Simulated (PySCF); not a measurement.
# CS₂: electronic structure in real space, part 3 of 4

Aim: take CS₂ and pull one bond apart with RHF, UHF and CASSCF, localise its valence orbitals, treat its π system by CASSCF and NEVPT2, compute its lowest excited states and see where an electron leaves and enters.

PySCF 2.14.0; Gaussian basis, gas phase. Earlier steps stand in the parts before.

### 8 Excited states (PBE0/def2-tzvp)

input.py reads:

```python
import numpy as np
from pyscf import gto, scf, dft, tdscf
from pyscf.scf import atom_ks, atom_hf
from scipy.linalg import block_diag

def solve(mol, dm0=None, hcore=None):
    mf = (dft.UKS if mol.spin else dft.RKS)(mol, xc='pbe0')
    mf.grids.level = 3
    mf = mf.density_fit(auxbasis='def2-universal-jkfit')
    mf.conv_tol, mf.max_cycle = 1e-8, 80
    if hcore is not None:
        mf.get_hcore = lambda *args: hcore
    mf.kernel(dm0)
    if not mf.converged:
        mf = mf.newton().run(mf.mo_coeff, mf.mo_occ, max_cycle=30)
    assert mf.converged, 'SCF not converged'
    return mf

mol = gto.M(atom='''
S     -1.55011     0.00000     0.00000
C      0.00000    -0.00001     0.00000
S      1.55011     0.00000     0.00000
''', basis='def2-tzvp', charge=0, spin=0, verbose=4)
mf = solve(mol)
td = mf.TDA()
td.nstates, td.singlet, td.conv_tol = 5, True, 1e-5
td.kernel()
td.analyze()
x, y = np.array([p[0] for p in td.xy]), np.array([p[1] + 0 * p[0] for p in td.xy])
f, mu = td.oscillator_strength(), td.transition_dipole()
nto = [td.get_nto(state=i + 1, verbose=4) for i in range(len(td.e))]
# spherically averaged free atoms, for the promolecule
atm = atom_ks.get_atm_nrks(mol, xc='pbe0')
pro = block_diag(*[(atm[a[0]][2] * atm[a[0]][3]) @ atm[a[0]][2].T for a in mol._atom])
np.savez('result.npz', e=td.e, f=f, ok=td.converged, w=[n[0] for n in nto], nto=[n[1] for n in nto], x=x, y=y, c=mf.mo_coeff, occ=mf.mo_occ, eps=mf.mo_energy, pro=pro, mu=mu)
```

On the command line:

```
$ OMP_NUM_THREADS=1 python input.py
```

Output:

```text
[ENV] PYSCF_TMPDIR <dir>
[ENV] PYSCF_MAX_MEMORY 1650
[INPUT] verbose = 4
[INPUT] num. atoms = 3
[INPUT] num. electrons = 38
[INPUT] charge = 0
[INPUT] spin (= nelec alpha-beta = 2S) = 0
[INPUT] symmetry False subgroup None
[INPUT] Mole.unit = angstrom
[INPUT] Symbol           X                Y                Z      unit          X                Y                Z       unit  Magmom
[INPUT]  1 S     -1.550110000000   0.000000000000   0.000000000000 AA   -2.929283362950   0.000000000000   0.000000000000 Bohr   0.0
[INPUT]  2 C      0.000000000000  -0.000010000000   0.000000000000 AA    0.000000000000  -0.000018897261   0.000000000000 Bohr   0.0
[INPUT]  3 S      1.550110000000   0.000000000000   0.000000000000 AA    2.929283362950   0.000000000000   0.000000000000 Bohr   0.0

nuclear repulsion = 109.241736065367
number of shells = 37
number of NR pGTOs = 172
number of NR cGTOs = 105
basis = def2-tzvp
ecp = {}

******** <class 'pyscf.df.df_jk.DFRKS'> ********
method = DFRKS
initial guess = minao
damping factor = 0
level_shift factor = 0
DIIS = <class 'pyscf.scf.diis.CDIIS'>
diis_start_cycle = 1
diis_space = 8
diis_damp = 0
SCF conv_tol = 1e-08
SCF conv_tol_grad = None
SCF max_cycles = 80
direct_scf = False
XC library pyscf.dft.libxc version 7.0.0
    S. Lehtola, C. Steigemann, M. J.T. Oliveira, and M. A.L. Marques.,  SoftwareX 7, 1–5 (2018)
XC functionals = pbe0
    C. Adamo and V. Barone.,  J. Chem. Phys. 110, 6158 (1999)
    M. Ernzerhof and G. E. Scuseria.,  J. Chem. Phys. 110, 5029 (1999)
radial grids:
    Treutler-Ahlrichs [JCP 102, 346 (1995); DOI:10.1063/1.469408] (M4) radial grids

becke partition: Becke, JCP 88, 2547 (1988); DOI:10.1063/1.454033
pruning grids: <function nwchem_prune at 0x7a8069a63740>
grids dens level: 3
symmetrized grids: False
atomic radii adjust function: <function treutler_atomic_radii_adjust at 0x7a8069a63ce0>
small_rho_cutoff = 0
Set gradient conv threshold to 0.0001
Initial guess from minao.
tot grids = 51880
******** <class 'pyscf.df.df.DF'> ********
auxbasis = def2-universal-jkfit
init E= -834.619682138023
  HOMO = -0.293933881751429  LUMO = -0.103942353924781  gap/eV = 5.16993
cycle= 1 E= -834.198683906139  delta_E= 0.421  |g|= 0.179  |ddm|= 1.84
  HOMO = -0.279395612722249  LUMO = -0.0791769701725869  gap/eV = 5.44823
cycle= 2 E= -834.187644922928  delta_E= 0.011  |g|= 0.274  |ddm|= 0.275
  HOMO = -0.283347295610704  LUMO = -0.067379427281513  gap/eV = 5.87679
cycle= 3 E= -834.204927603443  delta_E= -0.0173  |g|= 0.0624  |ddm|= 0.172
  HOMO = -0.288813195038226  LUMO = -0.0738076151408822  gap/eV = 5.85060
cycle= 4 E= -834.205904558822  delta_E= -0.000977  |g|= 0.0123  |ddm|= 0.0471
  HOMO = -0.287527746943571  LUMO = -0.0724857253029263  gap/eV = 5.85159
cycle= 5 E= -834.20594238529  delta_E= -3.78e-05  |g|= 0.00106  |ddm|= 0.0113
  HOMO = -0.287627052963464  LUMO = -0.0725631861954015  gap/eV = 5.85219
cycle= 6 E= -834.205942504638  delta_E= -1.19e-07  |g|= 0.000104  |ddm|= 0.000739
  HOMO = -0.287606265924895  LUMO = -0.0725432413282324  gap/eV = 5.85216
cycle= 7 E= -834.20594250721  delta_E= -2.57e-09  |g|= 1.72e-05  |ddm|= 0.000141
  HOMO = -0.287611799491301  LUMO = -0.0725484103400748  gap/eV = 5.85217
Extra cycle  E= -834.205942507244  delta_E= -3.41e-11  |g|= 1.37e-05  |ddm|= 3.11e-05
converged SCF energy = -834.205942507244

******** <class 'pyscf.tdscf.rks.TDA'> for <class 'pyscf.df.df_jk.DFRKS'> ********
nstates = 5 singlet
deg_eia_thresh = 1.000e-03
wfnsym = None
conv_tol = 1e-05
eigh lindep = 1e-12
eigh level_shift = 0
eigh max_cycle = 100

Excitation energies (eV)
[3.98581522 4.25268054 4.25268166 6.95098517 7.25043668]

** Singlet excitation energies and oscillator strengths **
Excited State   1:      3.98582 eV    311.06 nm  f=0.0000
      18 -> 20       -0.49974
      19 -> 21        0.49974
Excited State   2:      4.25268 eV    291.54 nm  f=0.0000
      18 -> 20        0.49967
      19 -> 21        0.49967
Excited State   3:      4.25268 eV    291.54 nm  f=0.0000
      18 -> 21       -0.49967
      19 -> 20        0.49967
Excited State   4:      6.95099 eV    178.37 nm  f=0.0000
      16 -> 21       -0.49929
      17 -> 20        0.49929
Excited State   5:      7.25044 eV    171.00 nm  f=0.0000
      16 -> 20        0.49959
      17 -> 21       -0.49959

** Transition electric dipole moments (AU) **
state          X           Y           Z        Dip. S.      Osc.
  1         0.0000      0.0000     -0.0000      0.0000      0.0000
  2        -0.0000      0.0000      0.0000      0.0000      0.0000
  3         0.0000      0.0000      0.0000      0.0000      0.0000
  4         0.0000      0.0000     -0.0000      0.0000      0.0000
  5         0.0000     -0.0000      0.0000      0.0000      0.0000

** Transition velocity dipole moments (imaginary part, AU) **
state          X           Y           Z        Dip. S.      Osc.
  1        -0.0000      0.0000     -0.0000      0.0000      0.0000
  2        -0.0000      0.0000      0.0000      0.0000      0.0000
  3        -0.0000      0.0000      0.0000      0.0000      0.0000
  4         0.0000     -0.0000     -0.0000      0.0000      0.0000
  5         0.0000     -0.0000      0.0000      0.0000      0.0000

** Transition magnetic dipole moments (imaginary part, AU) **
state          X           Y           Z
  1         0.0000     -0.0000     -0.0000
  2         0.0000     -0.0000     -0.0000
  3        -0.0000     -0.0000      0.0000
  4        -0.0000     -0.0000     -0.0000
  5        -0.0000      0.0000     -0.0000
State 1: 3.98582 eV  NTO largest component 0.4997790320508782
    occ-NTO: 0.999988 (MO #18)
    vir-NTO: 0.999714 (MO #20)
State 2: 4.25268 eV  NTO largest component 0.49947671126712784
    occ-NTO: 0.999992 (MO #19)
    vir-NTO: 0.999878 (MO #21)
State 3: 4.25268 eV  NTO largest component 0.4994767054506305
    occ-NTO: 0.999940 (MO #19)
    vir-NTO: 0.999854 (MO #20)
State 4: 6.95099 eV  NTO largest component 0.49938661405260704
    occ-NTO: 1.000000 (MO #17)
    vir-NTO: 0.999200 (MO #20)
State 5: 7.25044 eV  NTO largest component 0.4996096333098985
    occ-NTO: 1.000000 (MO #16)
    vir-NTO: 0.999562 (MO #20)
Spherically averaged atomic KS for {'S', 'C'}

******** <class 'pyscf.scf.atom_ks.AtomSphAverageRKS'> ********
method = AtomSphAverageRKS
initial guess = vsap
damping factor = 0
level_shift factor = 0
diis_start_cycle = 1
diis_space = 12
SCF conv_tol = 1e-09
SCF conv_tol_grad = None
SCF max_cycles = 50
direct_scf = True
direct_scf_tol = 1e-13
XC library pyscf.dft.libxc version 7.0.0
    S. Lehtola, C. Steigemann, M. J.T. Oliveira, and M. A.L. Marques.,  SoftwareX 7, 1–5 (2018)
XC functionals = pbe0
    C. Adamo and V. Barone.,  J. Chem. Phys. 110, 6158 (1999)
    M. Ernzerhof and G. E. Scuseria.,  J. Chem. Phys. 110, 5029 (1999)
radial grids:
    Treutler-Ahlrichs [JCP 102, 346 (1995); DOI:10.1063/1.469408] (M4) radial grids

becke partition: Becke, JCP 88, 2547 (1988); DOI:10.1063/1.454033
pruning grids: <function nwchem_prune at 0x7a8069a63740>
grids dens level: 3
symmetrized grids: False
atomic radii adjust function: <function treutler_atomic_radii_adjust at 0x7a8069a63ce0>
User specified grid scheme (100, 434)
small_rho_cutoff = 0
Set gradient conv threshold to 3.16228e-05
tot grids = 23744
init E= -288.623557958298
cycle= 1 E= -288.627305731253  delta_E= -0.00375  |g|=    0  |ddm|= 0.11
cycle= 2 E= -288.627466647688  delta_E= -0.000161  |g|=    0  |ddm|= 0.0388
cycle= 3 E= -288.627516613629  delta_E= -5e-05  |g|=    0  |ddm|= 0.0254
cycle= 4 E= -288.627529007436  delta_E= -1.24e-05  |g|=    0  |ddm|= 0.0139
cycle= 5 E= -288.627532476612  delta_E= -3.47e-06  |g|=    0  |ddm|= 0.00715
cycle= 6 E= -288.627533170111  delta_E= -6.93e-07  |g|=    0  |ddm|= 0.0036
cycle= 7 E= -288.627533430618  delta_E= -2.61e-07  |g|=    0  |ddm|= 0.0018
cycle= 8 E= -288.627533461173  delta_E= -3.06e-08  |g|=    0  |ddm|= 0.000834
cycle= 9 E= -288.62753347833  delta_E= -1.72e-08  |g|=    0  |ddm|= 0.000417
cycle= 10 E= -288.627533479441  delta_E= -1.11e-09  |g|=    0  |ddm|= 0.000159
cycle= 11 E= -288.627533480064  delta_E= -6.24e-10  |g|=    0  |ddm|= 7.95e-05
Extra cycle  E= -288.627533480105  delta_E= -4.04e-11  |g|=    0  |ddm|= 3.03e-05
Atomic HF for atom  S  converged. SCF energy = -288.627533480105

******** <class 'pyscf.scf.atom_ks.AtomSphAverageRKS'> ********
method = AtomSphAverageRKS
initial guess = vsap
damping factor = 0
level_shift factor = 0
diis_start_cycle = 1
diis_space = 12
SCF conv_tol = 1e-09
SCF conv_tol_grad = None
SCF max_cycles = 50
direct_scf = True
direct_scf_tol = 1e-13
XC library pyscf.dft.libxc version 7.0.0
    S. Lehtola, C. Steigemann, M. J.T. Oliveira, and M. A.L. Marques.,  SoftwareX 7, 1–5 (2018)
XC functionals = pbe0
    C. Adamo and V. Barone.,  J. Chem. Phys. 110, 6158 (1999)
    M. Ernzerhof and G. E. Scuseria.,  J. Chem. Phys. 110, 5029 (1999)
radial grids:
    Treutler-Ahlrichs [JCP 102, 346 (1995); DOI:10.1063/1.469408] (M4) radial grids

becke partition: Becke, JCP 88, 2547 (1988); DOI:10.1063/1.454033
pruning grids: <function nwchem_prune at 0x7a8069a63740>
grids dens level: 3
symmetrized grids: False
atomic radii adjust function: <function treutler_atomic_radii_adjust at 0x7a8069a63ce0>
User specified grid scheme (100, 434)
small_rho_cutoff = 0
Set gradient conv threshold to 3.16228e-05
tot grids = 24752
init E= 71.6074505400717
cycle= 1 E= 71.5773075391104  delta_E= -0.0301  |g|=    0  |ddm|= 0.594
cycle= 2 E= 71.5691036109364  delta_E= -0.0082  |g|=    0  |ddm|= 0.287
cycle= 3 E= 71.5629609770786  delta_E= -0.00614  |g|=    0  |ddm|= 0.145
cycle= 4 E= 71.5627097000296  delta_E= -0.000251  |g|=    0  |ddm|= 0.0495
cycle= 5 E= 71.5625334643375  delta_E= -0.000176  |g|=    0  |ddm|= 0.0248
cycle= 6 E= 71.5625258892692  delta_E= -7.58e-06  |g|=    0  |ddm|= 0.00856
cycle= 7 E= 71.5625206414364  delta_E= -5.25e-06  |g|=    0  |ddm|= 0.00428
cycle= 8 E= 71.5625204133773  delta_E= -2.28e-07  |g|=    0  |ddm|= 0.00148
cycle= 9 E= 71.5625202557238  delta_E= -1.58e-07  |g|=    0  |ddm|= 0.000742
cycle= 10 E= 71.562520248859  delta_E= -6.86e-09  |g|=    0  |ddm|= 0.000257
cycle= 11 E= 71.5625202441152  delta_E= -4.74e-09  |g|=    0  |ddm|= 0.000129
cycle= 12 E= 71.5625202438194  delta_E= -2.96e-10  |g|=    0  |ddm|= 1.56e-05
Extra cycle  E= 71.5625202437824  delta_E= -3.69e-11  |g|=    0  |ddm|= 1.89e-05
Atomic HF for atom  C  converged. SCF energy = 71.5625202437824
```

Wall time 11 s (1 thread of AMD EPYC 9R45 (Zen 5), shared host); peak memory 0.43 GiB.

The free atoms at the end serve only for the promolecule density; their printed energies are not used.

### 9 What the saved matrices give

TDA singlet states:

```
state  energy (eV)      f  leading pair's weight
   S1         3.99  0.000                   0.50
   S2         4.25  0.000                   0.50
   S3         4.25  0.000                   0.50
   S4         6.95  0.000                   0.50
   S5         7.25  0.000                   0.50
```

[end of part 3 of 4]
